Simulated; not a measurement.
# SiNH₄ (doublet): one geometry, many settings at distance N1–H4 along a hydrogen transfer = 1.286 Å

Aim: run SiNH₄ (doublet) at one geometry under a spread of methods and options, and see what each costs and gives.

Program: an electronic-structure code, Gaussian basis. Level of theory: the settings change from run to run. These are calculated values, not measurements.

11 further runs of the same task are left out: 10 that didn't finish, 1 set aside as unsound or not needed.

## Step 1: What is computed

The geometry derives from fragments relaxed apart (PBE0/def2-TZVP) and kept rigid, so it is no stationary point. A hydrogen atom is moved between rigid fragments.

6 atoms, charge 0, spin multiplicity 2.

Atoms are counted from 1 here; the program's logs count them from 0.

Bond lengths: N1–H2 1.012 Å, N1–H3 1.012 Å, N1–H4 1.286 Å, H4–Si5 1.486 Å, Si5–H6 1.532 Å. Angles: H2–N1–H3 107.1°, H2–N1–H4 107.1°, H3–N1–H4 107.1°, N1–H4–Si5 180.0°, H4–Si5–H6 105.0°.

## Step 2: MRCISD+Q(5,5)/STO-3G

in.yaml

```yaml
crystal:
  periodic: [false, false, false]
  atoms:
    - {symbol: N, position_ang: [-1.772257, 0.019973, -0.019236]}
    - {symbol: H, position_ang: [-2.069537, 0.987807, -0.019236]}
    - {symbol: H, position_ang: [-2.069536, -0.382326, 0.861023]}
    - {symbol: H, position_ang: [-0.486257, 0.019973, -0.019236]}
    - {symbol: Si, position_ang: [0.999743, 0.019973, -0.019236]}
    - {symbol: H, position_ang: [1.396177, -1.459540, -0.019236]}
basis:
  gaussian: {orbitals: STO-3G}
magnetization: {spin_polarized: false, initial_magnetization: 1}
correlation: {method: fic_mrcisd_q, electrons: all, active_space: {window: {electrons: 5, orbitals: 5}}}
```

Command:

```
$ dft run in.yaml --threads 1 --pin off --events-out ev --progress --plain --max-ram 2393MiB
```

Output, cut to the lines that bear on the results:

```text
Functional definition: HF
  name "HF"
  cite "Fock, Z. Phys. 61, 126 (1930) doi:10.1007/BF01340294"
  parent pbe
[...]
210 factors; integrals over basis functions are off by at most 2.8e-5 eV
[...]
mean field -9291.07710416 eV, -341.4407858595 hartree, gradient 1.9e-6 eV, S^2 0.750000; 2 other end points of the search recorded, 0 dependent functions left out
reference -9291.07710416 eV, -341.4407858595 hartree; 13, 12 occupied and 5, 6 virtual orbitals, 210 factors
state -9292.36901816 eV, -341.4882628236 hartree
contracted CI cycle   1: correlation 0.00000000 eV, 0.0000000000 hartree, residual 9.63e0 eV
contracted CI cycle   2: correlation -1.78374779 eV, -0.0655515221 hartree, residual 2.51e0 eV
contracted CI cycle   3: correlation -1.88569808 eV, -0.0692981263 hartree, residual 7.46e-1 eV
contracted CI cycle   4: correlation -1.89646707 eV, -0.0696938792 hartree, residual 3.06e-1 eV
contracted CI cycle   5: correlation -1.89882222 eV, -0.0697804296 hartree, residual 1.34e-1 eV
contracted CI cycle   6: correlation -1.89932844 eV, -0.0697990329 hartree, residual 8.03e-2 eV
contracted CI cycle   7: correlation -1.89950316 eV, -0.0698054537 hartree, residual 3.67e-2 eV
contracted CI cycle   8: correlation -1.89953396 eV, -0.0698065855 hartree, residual 1.65e-2 eV
contracted CI cycle   9: correlation -1.89954176 eV, -0.0698068721 hartree, residual 9.62e-3 eV
[...]
contracted CI cycle  11: correlation -1.94134936 eV, -0.0713432732 hartree, residual 3.35e-3 eV
contracted CI cycle  12: correlation -1.94134998 eV, -0.0713432959 hartree, residual 3.50e-3 eV
contracted CI cycle  13: correlation -1.94135032 eV, -0.0713433082 hartree, residual 1.95e-3 eV
state -9292.32816987 eV, -341.4867616764 hartree; corrected -9294.37216830 eV, -341.5618772332 hartree
state -9292.36901816 eV, -341.4882628236 hartree; corrected -9294.37911923 eV, -341.5621326752 hartree
state -9291.99670751 eV, -341.4745806593 hartree
contracted CI cycle   1: correlation 0.00000000 eV, 0.0000000000 hartree, residual 1.13e1 eV
contracted CI cycle   2: correlation -2.15826710 eV, -0.0793148529 hartree, residual 2.27e0 eV
contracted CI cycle   3: correlation -2.24856321 eV, -0.0826331740 hartree, residual 5.25e-1 eV
contracted CI cycle   4: correlation -2.25388528 eV, -0.0828287562 hartree, residual 1.48e-1 eV
contracted CI cycle   5: correlation -2.25476388 eV, -0.0828610443 hartree, residual 8.08e-2 eV
contracted CI cycle   6: correlation -2.25498125 eV, -0.0828690326 hartree, residual 4.02e-2 eV
contracted CI cycle   7: correlation -2.25501996 eV, -0.0828704552 hartree, residual 1.31e-2 eV
contracted CI cycle   8: correlation -2.25502300 eV, -0.0828705669 hartree, residual 3.14e-3 eV
contracted CI cycle   9: correlation -2.25502323 eV, -0.0828705751 hartree, residual 1.03e-3 eV
state -9291.99670751 eV, -341.4745806593 hartree; corrected -9294.36793711 eV, -341.5617217398 hartree
state -9292.36901816 eV, -341.4882628236 hartree; corrected -9294.37911923 eV, -341.5621326752 hartree
[...]
Total energy: -9294.37911923 eV, -341.5621326752 hartree
```

Run time: 1.2 s. Hardware: 1 thread of Arm Neoverse V1, shared host.

From the report: 100 determinants; active occupations 1.98, 1.97, 1.00, 0.03, 0.02.

## Step 3: MP2 on UHF/cc-pVDZ

Changes to in.yaml since step 2:

```diff
@@ -10,4 +10,4 @@
 basis:
-  gaussian: {orbitals: STO-3G}
-magnetization: {spin_polarized: false, initial_magnetization: 1}
-correlation: {method: fic_mrcisd_q, electrons: all, active_space: {window: {electrons: 5, orbitals: 5}}}
+  gaussian: {orbitals: cc-pVDZ}
+magnetization: {spin_polarized: true, initial_magnetization: 1}
+correlation: {method: mp2, electrons: outside_noble_gas}
```

The command is unchanged.

Output, cut to the lines that bear on the results:

```text
Functional definition: HF
  name "HF"
  cite "Fock, Z. Phys. 61, 126 (1930) doi:10.1007/BF01340294"
  parent pbe
[...]
494 factors; integrals over basis functions are off by at most 1.3e-3 eV
[...]
mean field -9402.73957185 eV, -345.5443058599 hartree, gradient 2.7e-6 eV, S^2 1.391874; 15 other end points of the search recorded, 0 dependent functions left out
6 core orbitals not correlated: weight in the atoms' cores, before any rotation towards them, 1.000 or more for the frozen orbitals, at most 0.000 for the correlated occupied ones
reference -9402.73957185 eV, -345.5443058599 hartree; 7, 6 occupied and 39, 40 virtual orbitals, 494 factors
second order -6.84277971 eV of doubles, -0.00000000 eV of singles
Total energy: -9409.58235156 eV, -345.7957733760 hartree
```

Run time: 2.2 s. Hardware: 1 thread of Arm Neoverse V1, shared host.

From the report: ⟨S²⟩ of the determinant 1.392 (pure doublet: 0.75). The determinant is far from a pure spin state, so its energy mixes those of several spin states (harmless only where they are near-degenerate, as at dissociation).

## Step 4: BCCD(T)/cc-pVDZ

Changes to in.yaml since step 3:

```diff
@@ -11,3 +11,5 @@
   gaussian: {orbitals: cc-pVDZ}
-magnetization: {spin_polarized: true, initial_magnetization: 1}
-correlation: {method: mp2, electrons: outside_noble_gas}
+magnetization: {spin_polarized: false, initial_magnetization: 1}
+hamiltonian: {xc: {name: PBE0}}
+correlation: {method: bccd_t, electrons: outside_noble_gas}
+output: {forces: true}
```

The command is unchanged.

Output, cut to the lines that bear on the results:

```text
Functional definition: PBE0
  name "PBE0"
  cite "Adamo & Barone, J. Chem. Phys. 110, 6158 (1999) doi:10.1063/1.478522"
  cite "Perdew, Burke & Ernzerhof, Phys. Rev. Lett. 77, 3865 (1996) doi:10.1103/PhysRevLett.77.3865"
  parent pbe
[...]
494 factors; integrals over basis functions are off by at most 1.3e-3 eV
[...]
mean field -9422.92677424 eV, -346.2861718640 hartree, gradient 4.1e-6 eV, S^2 0.750000; 4 other end points of the search recorded, 0 dependent functions left out
[...]
unrestricted determinant -9402.73957185 eV, -345.5443058598 hartree, S^2 1.3919
6 core orbitals not correlated: weight in the atoms' cores, before any rotation towards them, 1.000 or more for the frozen orbitals, at most 0.000 for the correlated occupied ones
reference -9401.92190006 eV, -345.5142569755 hartree; 7, 6 occupied and 39, 40 virtual orbitals, 494 factors
second order -8.01314263 eV of doubles, -0.26577877 eV of singles
cycle   1  -8.56620787 eV  change   -2.9e-1 eV  update   8.9e-2
[...]
cycle  35  -8.97804517 eV  change    7.3e-8 eV  update   7.4e-8
perturbative correction -0.30552239 eV, -0.0112277408 hartree
[...]
Total energy: -9411.20546761 eV, -345.8554217907 hartree
Atom 0 at    -1.772257     0.019973    -0.019236 Å, force     1.965980    -1.591403    -1.317205 eV/Å
Atom 1 at    -2.069537     0.987807    -0.019236 Å, force     0.500197     0.976941     0.269625 eV/Å
Atom 2 at    -2.069536    -0.382326     0.861023 Å, force     0.145704    -0.171140     0.909316 eV/Å
Atom 3 at    -0.486257     0.019973    -0.019236 Å, force    -6.330259     0.828537    -0.055987 eV/Å
Atom 4 at     0.999743     0.019973    -0.019236 Å, force     3.891067     0.022513     0.163306 eV/Å
Atom 5 at     1.396177    -1.459540    -0.019236 Å, force    -0.172690    -0.065448     0.030945 eV/Å
Dipole moment:    -0.257588     0.167529     0.249988 e Å
```

Wall time 25 s (1 thread of Arm Neoverse V1, shared host); peak memory 0.26 GiB.

From the report: correlation -9.2836 eV; largest double amplitude 0.12.

## Step 5: All runs side by side

Where basis and cores are those of an earlier RCCSDT(Q)/cc-pVDZ run (-9411.3153 eV), and the state is the same kind, the miss against it is given.

| level | correlated | functions | energy (eV) | from RCCSDT(Q) (meV) | time |
| --- | --- | --- | --- | --- | --- |
| MRCISD+Q(5,5)/STO-3G | all | 18 | -9294.3791 |  | 1.2 s |
| MP2 on UHF/cc-pVDZ | outside noble gas | 52 | -9409.5824 | 1733.0 | 2.2 s |
| BCCD(T)/cc-pVDZ (on PBE0 orbitals) | outside noble gas | 52 | -9411.2055 | 109.9 | 25 s |

## Step 6: Summary of results

```
quantity                                     value
    runs                                         3
quickest               MRCISD+Q(5,5)/STO-3G, 1.2 s
 slowest  BCCD(T)/cc-pVDZ (on PBE0 orbitals), 25 s
```

In words: Total energies in different bases, with other cores or another treatment of relativity can't be set against each other. BCCD(T)/cc-pVDZ (on PBE0 orbitals) took 20 times as long as MRCISD+Q(5,5)/STO-3G; the jobs differ in more than the method. Among the correlated runs with a miss given, it spans +110 to +1733 meV. Cores frozen from Kohn-Sham orbitals shift the total energy.
